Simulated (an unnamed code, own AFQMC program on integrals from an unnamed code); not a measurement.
# SiN (doublet): quantum Monte Carlo beside coupled cluster, cc-pVTZ

How near does AFQMC come to the top of the ladder for SiN (doublet)?

Program: unnamed code, Gaussian basis, and an in-house AFQMC program on its integrals; all values are calculated. Level of theory: cc-pVTZ, frozen cores. These are calculated values, not measurements.

Plan: PBE (unrestricted); r2SCAN (unrestricted); PBE0 (unrestricted); B3LYP (unrestricted); wB97M-V (unrestricted); B2PLYP (unrestricted); CCSD(T) on UHF; CCSDT(Q) on UHF; Phaseless AFQMC, CISD trial on UHF; Phaseless AFQMC, single-determinant trial on UHF; Free-projection AFQMC, CISD trial on UHF.

3 further runs of the same task are left out: 3 that didn't finish.

### Step 1. The geometry

The geometry is a PBE0/def2-TZVP stationary point (not a proven minimum).

2 atoms, charge 0, spin multiplicity 2.

Atoms are counted from 1 here; the program's logs count them from 0.

Bond lengths: Si1–N2 1.564 Å.

Geometry (Å):

```tsv
atom	x (Å)	y (Å)	z (Å)
Si1	0.00000	0.00000	0.00000
N2	0.00000	0.00000	1.56381
```

### Step 2. PBE (unrestricted)

The input, in.yaml:

```yaml
crystal:
  periodic: [false, false, false]
  atoms:
    - {symbol: Si, position_ang: [0.000000, 0.000000, 0.000000]}
    - {symbol: N, position_ang: [0.000000, 0.000000, 1.563809]}
basis:
  gaussian: {orbitals: cc-pVTZ}
magnetization: {spin_polarized: true, initial_magnetization: 1}
hamiltonian: {xc: {name: PBE}}
output: {orbitals: {seedname: orbitals}}
```

The run is started by

```console
$ dft run in.yaml --threads 1 --pin off --events-out ev --progress --plain --max-ram 5632MiB --backend cpu
```

Standard output:

```text
Functional definition: PBE
  name "PBE"
  cite "Perdew, Burke & Ernzerhof, Phys. Rev. Lett. 77, 3865 (1996) doi:10.1103/PhysRevLett.77.3865"
  parent pbe
  parameter kappa = 0.804
  parameter beta = 0.06672455060314922
  exchange = pbe_x(kappa = kappa, mu = beta*pi^2/3)
  correlation = pbe_c(beta = beta)
450 factors; their error is unknown
mean field evaluation 1: about -9337.6320 eV, gradient 6.6e1 eV
mean field evaluation 2: about -9164.3667 eV, gradient 1.3e2 eV
mean field evaluation 4: about -9355.0710 eV, gradient 2.7e1 eV
mean field evaluation 8: about -9359.1967 eV, gradient 2.4e-1 eV
mean field evaluation 16: about -9359.1715 eV, gradient 9.5e-5 eV
mean field evaluation 32: about -9358.9404 eV, gradient 1.7e0 eV
mean field -9359.17147039 eV, -343.9432076626 hartree, gradient 5.6e-6 eV, S^2 0.760641; 4 other end points of the search recorded, 0 dependent functions left out
reference -9359.17149312 eV, -343.9432084977 hartree; 11, 10 occupied and 53, 54 virtual orbitals, 450 factors
Total energy: -9359.17149312 eV, -343.9432084977 hartree
```

It took 1.4 s on 1 thread of AMD EPYC 7R13 (Zen 3), shared host; peak memory 0.73 GiB.

From the report: ⟨S²⟩ of the determinant 0.761 (pure doublet: 0.75).

### Step 3. r2SCAN (unrestricted)

in.yaml: that of step 2 with these lines changed.

```diff
@@ -8,3 +8,2 @@
 magnetization: {spin_polarized: true, initial_magnetization: 1}
-hamiltonian: {xc: {name: PBE}}
-output: {orbitals: {seedname: orbitals}}
+hamiltonian: {xc: {name: r2SCAN}}
```

The command is unchanged.

Standard output:

```text
Functional definition: r2SCAN
  name "r2SCAN"
  cite "Furness, Kaplan, Ning, Perdew & Sun, J. Phys. Chem. Lett. 11, 8208 (2020) doi:10.1021/acs.jpclett.0c02405"
  cite "Furness, Kaplan, Ning, Perdew & Sun, J. Phys. Chem. Lett. 11, 9248 (2020) doi:10.1021/acs.jpclett.0c03077"
  parent r2scan
  parameter k0 = 0.174
  parameter k1 = 0.065
  parameter a1 = 4.9479
  exchange = r2scan_x(k0 = k0, k1 = k1, a1 = a1)
  correlation = r2scan_c
450 factors; their error is unknown
mean field evaluation 1: about -9344.3465 eV, gradient 6.1e1 eV
mean field evaluation 2: about -9202.6369 eV, gradient 1.2e2 eV
mean field evaluation 4: about -9360.2960 eV, gradient 2.3e1 eV
mean field evaluation 8: about -9363.2195 eV, gradient 2.5e-1 eV
mean field evaluation 16: about -9363.1991 eV, gradient 2.5e-3 eV
mean field evaluation 32: about -9362.8208 eV, gradient 3.6e-4 eV
mean field -9363.19907094 eV, -344.0912192526 hartree, gradient 9.9e-6 eV, S^2 0.780413; 4 other end points of the search recorded, 0 dependent functions left out
reference -9363.19907905 eV, -344.0912195510 hartree; 11, 10 occupied and 53, 54 virtual orbitals, 450 factors
Total energy: -9363.19907905 eV, -344.0912195510 hartree
```

Run time: 4.7 s. Hardware: 1 thread of AMD EPYC 7R13 (Zen 3), shared host; peak memory 0.73 GiB.

From the report: ⟨S²⟩ of the determinant 0.780 (pure doublet: 0.75).

### Step 4. PBE0 (unrestricted)

in.yaml: that of step 3 with these lines changed.

```diff
@@ -8,2 +8,3 @@
 magnetization: {spin_polarized: true, initial_magnetization: 1}
-hamiltonian: {xc: {name: r2SCAN}}
+hamiltonian: {xc: {name: PBE0}}
+output: {orbitals: {seedname: orbitals}}
```

Launched as before.

Standard output:

```text
Functional definition: PBE0
  name "PBE0"
  cite "Adamo & Barone, J. Chem. Phys. 110, 6158 (1999) doi:10.1063/1.478522"
  cite "Perdew, Burke & Ernzerhof, Phys. Rev. Lett. 77, 3865 (1996) doi:10.1103/PhysRevLett.77.3865"
  parent pbe
  parameter a = 0.25
  parameter kappa = 0.804
  parameter beta = 0.06672455060314922
  exchange = (1 - a)*pbe_x(kappa = kappa, mu = beta*pi^2/3) + a*exact_x
  correlation = pbe_c(beta = beta)
462 factors; their error is unknown
mean field evaluation 1: about -9344.4199 eV, gradient 5.5e1 eV
mean field evaluation 2: about -9227.7272 eV, gradient 1.1e2 eV
mean field evaluation 4: about -9359.0818 eV, gradient 7.5e0 eV
mean field evaluation 8: about -9359.5023 eV, gradient 1.9e-1 eV
mean field evaluation 16: about -9359.5373 eV, gradient 1.4e-3 eV
mean field evaluation 32: about -9359.5373 eV, gradient 5.8e-6 eV
mean field -9359.53733430 eV, -343.9566529133 hartree, gradient 5.8e-6 eV, S^2 0.780782; 1 other end points of the search recorded, 0 dependent functions left out
reference -9359.53735179 eV, -343.9566535560 hartree; 11, 10 occupied and 53, 54 virtual orbitals, 462 factors
Total energy: -9359.53735179 eV, -343.9566535560 hartree
```

Wall time 1.8 s (1 thread of AMD EPYC 7R13 (Zen 3), shared host); peak memory 0.73 GiB.

From the report: ⟨S²⟩ of the determinant 0.781 (pure doublet: 0.75).

### Step 5. B3LYP (unrestricted)

in.yaml: that of step 4 with these lines changed.

```diff
@@ -8,3 +8,2 @@
 magnetization: {spin_polarized: true, initial_magnetization: 1}
-hamiltonian: {xc: {name: PBE0}}
-output: {orbitals: {seedname: orbitals}}
+hamiltonian: {xc: {name: B3LYP}}
```

Launched as before.

Standard output, shortened:

```text
Functional definition: B3LYP
  name "B3LYP"
  cite "Stephens, Devlin, Chabalowski & Frisch, J. Phys. Chem. 98, 11623 (1994) doi:10.1021/j100096a001"
  cite "Becke, Phys. Rev. A 38, 3098 (1988) doi:10.1103/PhysRevA.38.3098"
  cite "Lee, Yang & Parr, Phys. Rev. B 37, 785 (1988) doi:10.1103/PhysRevB.37.785"
  cite "Vosko, Wilk & Nusair, Can. J. Phys. 58, 1200 (1980) doi:10.1139/p80-159"
[...]
459 factors; their error is unknown
[...]
mean field -9365.26566660 eV, -344.1671652425 hartree, gradient 7.9e-6 eV, S^2 0.771017; 1 other end points of the search recorded, 0 dependent functions left out
reference -9365.26582337 eV, -344.1671710038 hartree; 11, 10 occupied and 53, 54 virtual orbitals, 459 factors
Total energy: -9365.26582337 eV, -344.1671710038 hartree
```

Run time: 1.6 s. Hardware: 1 thread of AMD EPYC 7R13 (Zen 3), shared host; peak memory 0.73 GiB.

From the report: ⟨S²⟩ of the determinant 0.771 (pure doublet: 0.75).

### Step 6. wB97M-V (unrestricted)

in.yaml: that of step 5 with these lines changed.

```diff
@@ -8,2 +8,3 @@
 magnetization: {spin_polarized: true, initial_magnetization: 1}
-hamiltonian: {xc: {name: B3LYP}}
+hamiltonian: {xc: {name: wB97M-V}}
+output: {orbitals: {seedname: orbitals}}
```

Same command.

Standard output, shortened:

```text
Functional definition: wB97M-V
  name "wB97M-V"
  cite "Mardirossian & Head-Gordon, J. Chem. Phys. 144, 214110 (2016) doi:10.1063/1.4952647"
  cite "Becke, J. Chem. Phys. 107, 8554 (1997) doi:10.1063/1.475007"
  cite "Vydrov & Van Voorhis, J. Chem. Phys. 133, 244103 (2010) doi:10.1063/1.3521275"
  # Of w^i u^j: cxij and so on, Table III.
[...]
  gx(w, u) = 1 - cx + cx01*u + cx10*w
  gss(w, u) = css00 + css04*u^4 + css10*w + css20*w^2 + css43*w^4*u^3
  gos(w, u) = cos00 + cos10*w + (cos20 + cos21*u)*w^2 + (cos60 + cos61*u)*w^6
[...]
      + integral(e_c_pw_mod_opposite_spin*gos(b97_w_opposite, b97_u_opposite)) + vv10(b, c)
459 factors; their error is unknown
79 factors; integrals over basis functions are off by at most 1.3e-4 eV
[...]
mean field -9363.82378370 eV, -344.1141770233 hartree, gradient 6.7e-6 eV, S^2 0.772834; 1 other end points of the search recorded, 0 dependent functions left out
reference -9363.82381127 eV, -344.1141780363 hartree; 11, 10 occupied and 53, 54 virtual orbitals, 459 factors
Total energy: -9363.82381127 eV, -344.1141780363 hartree
```

Wall time 7.5 s (1 thread of AMD EPYC 7R13 (Zen 3), shared host); peak memory 0.73 GiB.

From the report: ⟨S²⟩ of the determinant 0.773 (pure doublet: 0.75).

### Step 7. B2PLYP (unrestricted)

in.yaml: that of step 6 with these lines changed.

```diff
@@ -8,3 +8,3 @@
 magnetization: {spin_polarized: true, initial_magnetization: 1}
-hamiltonian: {xc: {name: wB97M-V}}
-output: {orbitals: {seedname: orbitals}}
+hamiltonian: {xc: {name: B2PLYP}}
+correlation: {electrons: outside_noble_gas}
```

Launched as before.

Standard output, shortened:

```text
Functional definition: B2PLYP
  name "B2PLYP"
  cite "Grimme, J. Chem. Phys. 124, 034108 (2006) doi:10.1063/1.2148954"
  cite "Becke, Phys. Rev. A 38, 3098 (1988) doi:10.1103/PhysRevA.38.3098"
  cite "Lee, Yang & Parr, Phys. Rev. B 37, 785 (1988) doi:10.1103/PhysRevB.37.785"
[...]
389 factors; integrals over basis functions are off by at most 1.8e-3 eV
[...]
mean field -9357.91156897 eV, -343.8969071394 hartree, gradient 1.6e-6 eV, S^2 0.800872; 7 other end points of the search recorded, 0 dependent functions left out
6 core orbitals not correlated: weight in the atoms' cores, before any rotation towards them, 1.000 or more for the frozen orbitals, at most 0.000 for the correlated occupied ones
reference -9357.91166920 eV, -343.8969108227 hartree; 5, 4 occupied and 53, 54 virtual orbitals, 389 factors
second order -9.13464085 eV of doubles, -0.00000000 eV of singles
Total energy: -9360.37802223 eV, -343.9875476248 hartree
```

Run time: 6 s. Hardware: 1 thread of AMD EPYC 7R13 (Zen 3), shared host; peak memory 0.73 GiB.

From the report: ⟨S²⟩ of the determinant 0.801 (pure doublet: 0.75).

### Step 8. CCSD(T) on UHF

in.yaml: that of step 7 with these lines changed.

```diff
@@ -8,3 +8,2 @@
 magnetization: {spin_polarized: true, initial_magnetization: 1}
-hamiltonian: {xc: {name: B2PLYP}}
-correlation: {electrons: outside_noble_gas}
+correlation: {method: ccsd_t, electrons: outside_noble_gas, hamiltonian_folder: ham}
```

The run is started by

```console
$ dft run in.yaml --threads 1 --pin off --events-out ev --progress --plain --max-ram 16896MiB --backend cuda --devices 0, --max-vram 18GiB
```

Standard output, shortened:

```text
Functional definition: HF
  name "HF"
  cite "Fock, Z. Phys. 61, 126 (1930) doi:10.1007/BF01340294"
  parent pbe
[...]
389 factors; integrals over basis functions are off by at most 1.8e-3 eV
[...]
mean field -9341.78766432 eV, -343.3043645728 hartree, gradient 4.0e-6 eV, S^2 1.009986; 20 other end points of the search recorded, 0 dependent functions left out
determinant -9341.78766432 eV, -343.3043645728 hartree, with singles and doubles -9349.21038797 eV, -343.5771446354 hartree
determinant -9341.77970734 eV, -343.3040721591 hartree, with singles and doubles -9349.17767259 eV, -343.5759423675 hartree
determinant -9341.70242376 eV, -343.3012320400 hartree, with singles and doubles -9349.37130443 eV, -343.5830582062 hartree
determinant -9341.70138745 eV, -343.3011939562 hartree, with singles and doubles -9349.36618570 eV, -343.5828700964 hartree
[...]
determinant -9341.78766432 eV, -343.3043645728 hartree, with singles and doubles -9349.11343536 eV, -343.5735816929 hartree
determinant -9341.77970734 eV, -343.3040721591 hartree, with singles and doubles -9349.11616404 eV, -343.5736819700 hartree
determinant -9341.70242376 eV, -343.3012320400 hartree, with singles and doubles -9349.35875428 eV, -343.5825969968 hartree
determinant -9341.70138745 eV, -343.3011939562 hartree, with singles and doubles -9349.35739287 eV, -343.5825469659 hartree
6 core orbitals not correlated: weight in the atoms' cores, before any rotation towards them, 1.000 or more for the frozen orbitals, at most 0.000 for the correlated occupied ones
reference -9341.70242376 eV, -343.3012320400 hartree; 5, 4 occupied and 53, 54 virtual orbitals, 389 factors
second order -6.70214486 eV of doubles, -0.00000000 eV of singles
cycle   1  -7.65632749 eV  change    3.0e-6 eV  update   5.8e-6
perturbative correction -0.47807137 eV, -0.0175687986 hartree
Total energy: -9349.83682262 eV, -343.6001656841 hartree
```

Wall time 26 s (1 × NVIDIA H100 80GB HBM3 with 1 thread of AMD EPYC 7R13 (Zen 3), shared host); peak host memory 0.84 GiB.

From the report: ⟨S²⟩ of the determinant 1.170 (pure doublet: 0.75); correlation -8.1344 eV; T1 0.078; largest double amplitude 0.08.

This run also writes the integrals to the folder ham.

[end of part 1 of 2]
